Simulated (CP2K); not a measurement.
# H2CO (formaldehyde) at PM3

What is the vertical ionisation energy of H2CO (formaldehyde) at PM3? 

The results are computed with CP2K 2026.2.

3 further runs of the same task are left out: 3 that didn't finish.

**What was measured.**

NIST CCCBDB quotes, for the gas: vertical ionisation energy 10.88 eV; dipole moment 2.33 D.

The results are compared with them further down.

## (1) The structure to begin with

H2CO has 4 atoms, charge 0, and is taken as a singlet. SMILES: `C=O`. The coordinates come from a PBE0-D4/def2-TZVP relaxation.

Bond lengths: C1–O2 1.195 Å, C1–H3 1.109 Å, C1–H4 1.109 Å. Angles: O2–C1–H3 122.0°, O2–C1–H4 122.0°, H3–C1–H4 116.0°.

## (2) The energy at PM3

Contents of molecule.xyz:

```xyz
4

C     -0.002800    -0.002200    -0.003300
O      0.692000     0.544400     0.801300
H     -0.544800     0.559700    -0.790500
H     -0.144300    -1.101900    -0.007500
```

Contents of run.inp:

```
&GLOBAL
   PROJECT run
   RUN_TYPE ENERGY
   PRINT_LEVEL MEDIUM
&END

&FORCE_EVAL
   METHOD Quickstep
   &DFT
      CHARGE 0
      MULTIPLICITY 1
      &QS
         METHOD PM3
         EPS_DEFAULT 1.0E-10
         &SE
            &COULOMB
               CUTOFF [angstrom] 50
               RC_RANGE [angstrom] 0
            &END
            &EXCHANGE
               CUTOFF [angstrom] 50
               RC_RANGE [angstrom] 0
            &END
         &END
      &END
      # cluster boundary conditions
      &POISSON
         PERIODIC NONE
         POISSON_SOLVER ANALYTIC
      &END
      &SCF
         SCF_GUESS ATOMIC
         EPS_SCF 1.0E-07
         MAX_SCF 30
         &OT ON
            MINIMIZER DIIS
            PRECONDITIONER FULL_ALL
         &END
         &OUTER_SCF
            EPS_SCF 1.0E-07
            MAX_SCF 8
         &END
      &END
      # extra output
      &PRINT
         &MOMENTS
            PERIODIC F
            REFERENCE COM
            MAX_MOMENT 1
         &END
         &MO_CUBES
            NLUMO 5
            NHOMO -1
            WRITE_CUBE F
         &END
         &HIRSHFELD OFF
         &END
      &END
   &END
   # structure
   &SUBSYS
      &CELL
         ABC [angstrom] 13.2 13.7 13.6
         PERIODIC NONE
      &END
      &TOPOLOGY
         COORD_FILE_NAME molecule.xyz
         COORD_FILE_FORMAT XYZ
         &CENTER_COORDINATES
         &END
      &END
   &END
&END
```

On the command line:

```
$ OMP_NUM_THREADS=1 cp2k.psmp run.inp > run.out
```

The log of the run, shortened:

```text
CP2K| version string:                                       CP2K version 2026.2
[...]
 GLOBAL| Method name                                                        CP2K
[...]
 GLOBAL| Run type                                                         ENERGY
[...]
                             - Atoms:                                          4
[...]
                             - Spherical basis functions:                     10
[...]
 Number of electrons:                                                         12
[...]
     1 OT DIIS     0.15E+00    0.0     0.46990383       -13.6149306833 -1.36E+01
[...]
     7 OT DIIS     0.15E+00    0.0     0.00000004       -16.2688731782 -7.07E-13
  *** SCF run converged in     7 steps ***
  Core-core repulsion energy [eV]:                            391.53474117029225
  Core Hamiltonian energy [eV]:                              -703.90580414125122
  Two-electron integral energy [eV]:                         -260.65497998708810
  Electronic energy [eV]:                                    -834.23329413479530
  Total energy [eV]:                                         -442.69855296450299
  Atomic reference energy [eV]:                               441.23069192624865
  Heat of formation [kcal/mol]:                               -33.84968236514928
[...]
 SE_DIPOLE| Moment [Debye]          1.23462295       0.97119349       1.42972853
 SE_DIPOLE| Derivative [a.u.]       0.00000000       0.00000000       0.00000000
 *** WARNING in qs_scf_post_se.F:140 :: Printing of MO cube files not ***
 *** implemented for Semi-Empirical method.                           ***
 ENERGY| Total FORCE_EVAL ( QS ) energy [hartree]            -16.268873178158465
[...]
```

Wall time 0.59 s (1 thread of Arm Neoverse V1, shared host).

## (3) The doublet cation, same level

molecule.xyz is that of step 2.

Contents of calc.inp:

```
&GLOBAL
 PROJECT calc
 RUN_TYPE ENERGY
 PRINT_LEVEL MEDIUM
&END GLOBAL

&FORCE_EVAL
 METHOD QS
 &DFT
  CHARGE 1
  MULTIPLICITY 2
  UKS T
  &QS
   METHOD PM3
   EPS_DEFAULT 1.0E-10
   &SE
    &COULOMB
     CUTOFF [angstrom] 50
     RC_RANGE [angstrom] 0
    &END COULOMB
    &EXCHANGE
     CUTOFF [angstrom] 50
     RC_RANGE [angstrom] 0
    &END EXCHANGE
   &END SE
  &END QS
  &POISSON
   PERIODIC NONE
   POISSON_SOLVER ANALYTIC
  &END POISSON
  &SCF
   SCF_GUESS ATOMIC
   EPS_SCF 1.0E-07
   MAX_SCF 30
   &OT ON
    MINIMIZER DIIS
    PRECONDITIONER FULL_ALL
   &END OT
   &OUTER_SCF
    EPS_SCF 1.0E-07
    MAX_SCF 8
   &END OUTER_SCF
  &END SCF
  &PRINT
   &MOMENTS
    PERIODIC F
    REFERENCE COM
    MAX_MOMENT 1
   &END MOMENTS
   &MO_CUBES
    NLUMO 5
    NHOMO -1
    WRITE_CUBE F
   &END MO_CUBES
   &HIRSHFELD OFF
   &END HIRSHFELD
  &END PRINT
 &END DFT
 &SUBSYS
  &CELL
   ABC [angstrom] 13.2 13.7 13.6
   PERIODIC NONE
  &END CELL
  &TOPOLOGY
   COORD_FILE_NAME molecule.xyz
   COORD_FILE_FORMAT XYZ
   &CENTER_COORDINATES
   &END CENTER_COORDINATES
  &END TOPOLOGY
 &END SUBSYS
&END FORCE_EVAL
```

On the command line:

```
$ OMP_NUM_THREADS=1 cp2k.psmp -i calc.inp -o calc.out
```

The log of the run, shortened:

```text
CP2K| version string:                                       CP2K version 2026.2
[...]
 GLOBAL| Method name                                                        CP2K
[...]
 GLOBAL| Run type                                                         ENERGY
[...]
                             - Atoms:                                          4
[...]
                             - Spherical basis functions:                     10
[...]
 Number of electrons:                                                          6
[...]
     1 OT DIIS     0.15E+00    0.0     0.24714820       -13.1956825728 -1.32E+01
[...]
    10 OT DIIS     0.15E+00    0.0     0.00000009       -15.8906474175 -2.68E-13
  *** SCF run converged in    10 steps ***
  Core-core repulsion energy [eV]:                            391.53474117029225
  Core Hamiltonian energy [eV]:                              -660.95059926344300
  Two-electron integral energy [eV]:                         -325.98129702852157
  Electronic energy [eV]:                                    -823.94124777770378
  Total energy [eV]:                                         -432.40650660741147
  Atomic reference energy [eV]:                               441.23069192624865
  Heat of formation [kcal/mol]:                               203.49056374510431
[...]
 SE_DIPOLE| Moment [Debye]          1.85568775       1.46002266       2.14884287
 SE_DIPOLE| Derivative [a.u.]       0.00000000       0.00000000       0.00000000
 *** WARNING in qs_scf_post_se.F:140 :: Printing of MO cube files not ***
 *** implemented for Semi-Empirical method.                           ***
 ENERGY| Total FORCE_EVAL ( QS ) energy [hartree]            -15.890647417522931
[...]
```

It took 0.85 s on 1 thread of Arm Neoverse V1, shared host.

## (4) Results

At PM3:

| quantity | value |
| --- | --- |
| singlet H2CO: total energy | -16.26887 Eh |
| singlet H2CO: dipole moment | 2.12 D |
| singlet H2CO: heat of formation | -33.8 kcal/mol |
| doublet cation: total energy | -15.89065 Eh |
| doublet cation: heat of formation | 203.5 kcal/mol |
| vertical ionisation energy (to the doublet cation) | 10.292 eV |

The vertical ionisation energy comes to 10.29 eV (993 kJ/mol). The measured vertical value is 10.88 eV (NIST CCCBDB): this level is 0.59 eV (5 %) too low. Experiment gives 2.33 D for the dipole moment (NIST CCCBDB), so the computed value is 0.21 D (9 %) too low.
